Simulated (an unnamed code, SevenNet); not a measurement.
## Ladder of methods for the formation enthalpy of rock-salt ZrC

Reference value: -1.019 eV/atom (measured, 298 K, copied from a table, unchecked, no zero-point or thermal correction; as tabulated in Wang et al. (2021), doi:10.1038/s41598-021-94550-5).

| level (code) | value (eV/atom) | difference (eV/atom) |
|---|---|---|
| SevenNet-l3i5 | -0.808 | +0.211 |
| LDA (unnamed code) | -0.937 | +0.082 |
| PBE (unnamed code) | -0.859 | +0.160 |
| PBEsol-D3(BJ) (unnamed code) | -0.973 | +0.046 |
| r²SCAN (unnamed code) | -1.009 | +0.010 |
| r²SCAN-D4 (unnamed code) | -1.029 | -0.010 |
| HSE06 (unnamed code) | -0.982 | +0.037 |
| LC-ωPBE (unnamed code) | -1.215 | -0.196 |
| r²SCAN0 (unnamed code) | -1.069 | -0.050 |

Once the reference is moved by up to 0.100 eV/atom (a margin picked here for doubts on the reference and the settings, and for temperature and zero-point motion) and values within 0.010 eV/atom count as equal, the nearest can be r²SCAN (+0.010 eV/atom), r²SCAN-D4 (-0.010 eV/atom), HSE06 (+0.037 eV/atom), PBEsol-D3(BJ) (+0.046 eV/atom), r²SCAN0 (-0.050 eV/atom) or LDA (+0.082 eV/atom). By the same margin the farthest can be SevenNet-l3i5 (+0.211 eV/atom) or LC-ωPBE (-0.196 eV/atom).

The measured value isn't corrected to a static lattice, so vibrations enter the comparison.  HSE06, r²SCAN0 and LC-ωPBE: exact exchange on metals is sensitive to the k mesh and can open a false gap. LC-ωPBE, with full exact exchange at long range, isn't made for metals such as ZrC and Zr. HSE06: the run warned that the count of filled bands differs between k points. Each level is taken at its own relaxed cell. Cutoffs and k meshes differ between the levels. The unnamed code's density-functional and Hartree–Fock values are scalar-relativistic unless marked +SOC, with PAW data made under PBE.

Machine-learned potentials (SevenNet-l3i5) are trained on DFT data: a solid inside that data is no test of them.

Differences are worked out from the printed values.

The unnamed code is a first-principles code.
